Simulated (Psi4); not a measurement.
# B3LYP/def2-TZVP run of S2O (Disulfur monoxide)

Aim: the energy change on altering one bond length of S2O (Disulfur monoxide) at B3LYP/def2-TZVP, from 2 runs. 

The results are computed with Psi4 1.11.

**What was measured.**

From NIST CCCBDB, for the gas: dipole moment 1.47 D.

How close the calculation comes is told below.

### 1 Starting point

S2O: 3 atoms, total charge 0, spin state singlet. SMILES: `O=S=S`. The coordinates come from a PBE0-D4/def2-TZVP relaxation.

Bond lengths: O1–S2 1.453 Å, S2–S3 1.880 Å. Angles: O1–S2–S3 117.8°.

### 2 A single-point energy at B3LYP/def2-TZVP

job.json reads:

```json
{
  "schema_name": "qcschema_input",
  "schema_version": 1,
  "molecule": {
    "schema_name": "qcschema_molecule",
    "schema_version": 2,
    "symbols": ["O", "S", "S"],
    "geometry": [0.85345701, 2.27526805, 0.93195623, 0.99989189, -0.38835762, 0.28145581, -1.85333, -1.88691043, -1.21341204],
    "molecular_charge": 0,
    "molecular_multiplicity": 1,
    "fix_symmetry": "c1"
  },
  "driver": "energy",
  "model": {
    "method": "b3lyp",
    "basis": "def2-TZVP"
  },
  "keywords": {
    "puream": true,
    "e_convergence": 1e-09,
    "d_convergence": 1e-08,
    "scf_type": "pk",
    "dft_radial_points": 99,
    "dft_spherical_points": 590
  }
}
```

On the command line:

```console
$ psi4 --qcschema job.json -n 1 --memory 2200MB
```

stdout:

```text
[...]
  Running in c1 symmetry.
[...]
  Nuclear repulsion =  142.341724245657048
[...]
  Multiplicity = 1
[...]
  Nalpha       = 20
  Nbeta        = 20
[...]
    Number of basis functions: 105
[...]
   @RKS iter   1:  -871.48847625039150    1.37103e-01   7.42052e-03 DIIS/ADIIS
[...]
   @RKS iter  12:  -871.67765878092450   -7.05995e-11   4.20755e-09 DIIS
[...]
    Orbital Energies [Eh]
    ---------------------
    Doubly Occupied:
       1A    -89.010151     2A    -88.890456     3A    -19.173350
       4A     -8.072357     5A     -7.968327     6A     -6.034773
       7A     -6.033584     8A     -6.029135     9A     -5.929794
      10A     -5.929191    11A     -5.922793    12A     -1.095461
      13A     -0.826118    14A     -0.609436    15A     -0.468391
      16A     -0.460538    17A     -0.459696    18A     -0.321351
      19A     -0.315539    20A     -0.289385
[...]
  @RKS Final Energy:  -871.67765878092450
   => Energetics <=
    Nuclear Repulsion Energy =            142.3417242456570477
    One-Electron Energy =               -1485.9172140035275334
    Two-Electron Energy =                 520.2685999695402188
    DFT Exchange-Correlation Energy =     -48.3707689925943001
    Empirical Dispersion Energy =           0.0000000000000000
    VV10 Nonlocal Energy =                  0.0000000000000000
    Total Energy =                       -871.6776587809245029
[...]
 Multipole Moments:
 ------------------------------------------------------------------------------------
     Multipole            Electronic (a.u.)      Nuclear  (a.u.)        Total (a.u.)
 ------------------------------------------------------------------------------------
 L = 1.  Multiply by 2.5417464519 to convert [e a0] to [Debye]
 Dipole X            :          0.1199667           -0.0060304            0.1139364
 Dipole Y            :         -0.5826124           -0.0124971           -0.5951095
 Dipole Z            :         -0.0000000            0.0000000           -0.0000000
 Magnitude           :                                                    0.6059182
[...]
```

The result, in JSON:

```text
{
 "driver": "energy",
 "model": {
  "method": "b3lyp",
  "basis": "def2-TZVP"
 },
 "success": true,
 "return_result": -871.6776587809245,
 "properties": {
  "calcinfo_nbasis": 105,
  "calcinfo_nmo": 105,
  "calcinfo_nalpha": 20,
  "calcinfo_nbeta": 20,
  "calcinfo_natom": 3,
  "nuclear_repulsion_energy": 142.34172424565705,
  "return_energy": -871.6776587809245,
  "scf_one_electron_energy": -1485.9172140035275,
  "scf_two_electron_energy": 520.2685999695402,
  "scf_xc_energy": -48.3707689925943,
  "scf_dipole_moment": [0.1139363808458107, -0.5951095227025132, -1.102689424999703e-14],
  "scf_total_energy": -871.6776587809245,
  "scf_iterations": 12
 }
}
```

Run time: 11 s. Hardware: 1 thread of Intel Xeon Platinum 8259CL at 2.50GHz (Skylake/Cascade Lake), shared host; peak memory 0.84 GiB.

### 3 The distorted shape

os2.xyz reads:

```xyz
3
OS2
O      0.412887     1.908753     0.665277
S      0.529120    -0.205510     0.148940
S     -0.980740    -0.998510    -0.642110
```

job.py reads:

```python
import psi4

psi4.set_memory(2200000000)
psi4.set_num_threads(1)
psi4.set_output_file('psi4.out', False)

with open('os2.xyz') as f:
    atoms = ''.join(f.readlines()[2:])
m = psi4.geometry('0 1\n' + atoms + 'symmetry c1')

options = {'basis': 'def2-TZVP', 'reference': 'rks', 'puream': True, 'e_convergence': 1e-09, 'd_convergence': 1e-08, 'scf_type': 'pk', 'dft_radial_points': 99, 'dft_spherical_points': 590}
psi4.set_options(options)

energy_value, wavefunction = psi4.energy("b3lyp", return_wfn=True)
psi4.oeprop(wavefunction, "MULLIKEN_CHARGES", "DIPOLE", "WIBERG_LOWDIN_INDICES", title="B3LYP")
print('E =', round(energy_value, 9))
```

On the command line:

```console
$ python job.py
```

psi4.out:

```text
[...]
  Running in c1 symmetry.
[...]
  Nuclear repulsion =  122.606837766228438
[...]
  Multiplicity = 1
[...]
  Nalpha       = 20
  Nbeta        = 20
[...]
    Number of basis functions: 105
[...]
   @RKS iter   1:  -870.86158076213007    1.19299e-01   1.08430e-02 ADIIS/DIIS
[...]
   @RKS iter  16:  -871.53252396586402   -3.09228e-11   9.88145e-09 DIIS
[...]
    Orbital Energies [Eh]
    ---------------------
    Doubly Occupied:
       1A    -89.008862     2A    -88.943598     3A    -19.164825
       4A     -8.073439     5A     -8.018468     6A     -6.034231
       7A     -6.034009     8A     -6.031480     9A     -5.980002
      10A     -5.979080    11A     -5.973671    12A     -0.898209
      13A     -0.858181    14A     -0.650930    15A     -0.441785
      16A     -0.410869    17A     -0.408524    18A     -0.295306
      19A     -0.283078    20A     -0.282540
[...]
  @RKS Final Energy:  -871.53252396586402
   => Energetics <=
    Nuclear Repulsion Energy =            122.6068377662284377
    One-Electron Energy =               -1446.4326527320931746
    Two-Electron Energy =                 500.4549581458899752
    DFT Exchange-Correlation Energy =     -48.1616671458893109
    Empirical Dispersion Energy =           0.0000000000000000
    VV10 Nonlocal Energy =                  0.0000000000000000
    Total Energy =                       -871.5325239658640157
[...]
 Multipole Moments:
 ------------------------------------------------------------------------------------
     Multipole            Electronic (a.u.)      Nuclear  (a.u.)        Total (a.u.)
 ------------------------------------------------------------------------------------
 L = 1.  Multiply by 2.5417464519 to convert [e a0] to [Debye]
 Dipole X            :         -0.3202525           -0.0062024           -0.3264549
 Dipole Y            :         -1.5280557           -0.0173736           -1.5454293
 Dipole Z            :         -0.0000000            0.0000000           -0.0000000
 Magnitude           :                                                    1.5795330
[...]
  Mulliken Charges: (a.u.)
   Center  Symbol    Alpha    Beta     Spin     Total
       1     O     4.19427  4.19427  0.00000 -0.38854
       2     S     7.83199  7.83199  0.00000  0.33601
       3     S     7.97374  7.97374  0.00000  0.05253
   Total alpha = 20.00000, Total beta = 20.00000, Total charge =  0.00000
  Wiberg Bond Indices using Orthogonal Lowdin Orbitals:
[...]
```

On the terminal:

```text
E = -871.532523966
```

It took 12 s on 1 thread of Intel Xeon Platinum 8259CL at 2.50GHz (Skylake/Cascade Lake), shared host; peak memory 0.83 GiB.

### 4 What came out

Level: B3LYP/def2-TZVP.

| quantity | value |
| --- | --- |
| first shape: total energy | -871.67766 Eh |
| first shape: dipole moment | 1.54 D |
| first shape: HOMO energy | -7.87 eV |
| first shape: LUMO energy | -4.09 eV |
| first shape: HOMO–LUMO gap | 3.78 eV |
| distorted shape: total energy | -871.53252 Eh |
| distorted shape: dipole moment | 4.01 D |
| distorted shape: HOMO energy | -7.69 eV |
| distorted shape: LUMO energy | -5.55 eV |
| distorted shape: HOMO–LUMO gap | 2.14 eV |
| energy change with the O1–S2 bond stretched from 1.453 to 2.180 Å | 3.949 eV |

With the O1–S2 bond stretched from 1.453 to 2.180 Å the energy rises by 3.95 eV (91 kcal/mol). The first shape isn't relaxed at this level, so the change isn't measured from a minimum. A restricted reference can't describe the breaking bond well at this length. The measured dipole moment is 1.47 D (NIST CCCBDB); the computed value is 0.07 D (5 %) too high.
